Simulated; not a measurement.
# Phonon frequencies of one carbide, zinc-blende 3C-SiC, at the X and L points

Method: r²SCANh (PAW). References are measured values at room or unstated temperature, uncorrected unless marked, so that the deviations hold thermal and zero-point effects besides the level's error.

Values in cm⁻¹.

```
solid          reference  r²SCANh  deviation (%)
-------------  ---------  -------  -------------
3C-SiC (X LA)        640      651           +1.7
3C-SiC (L LA)        610      628           +3.0
3C-SiC (L TO)        766      779           +1.7
3C-SiC (L LO)        838      856           +2.1
3C-SiC (X TO)        761      774           +1.7
3C-SiC (X LO)        829      846           +2.1
3C-SiC (L TA)        266      275           +3.4
3C-SiC (X TA)        373      382           +2.4
```

Over these 8 values the mean deviation is +2.3 %, the mean absolute deviation 2.3 % (median 2.1 %), and the worst case 3C-SiC (L TA) at +3.4 %; the value is too high in 8 of 8 cases.

Differences are worked out from the printed values.

Each level is taken at its own relaxed cell. The program's density-functional and Hartree–Fock values are scalar-relativistic unless marked +SOC, with PAW data made under PBE.

Not in this set, of the carbides with a reference value in our tables and a result at some level: 7 for no value at r²SCANh (not run, a failed fit, an unstable or unbound cell, or a value held back for tests). These can be a level's best or worst cases. Solids without a released value at any level aren't counted. Layered and molecular crystals are counted apart.

References as tabulated in Wang et al. (1996), arXiv:mtrl-th/9510002.
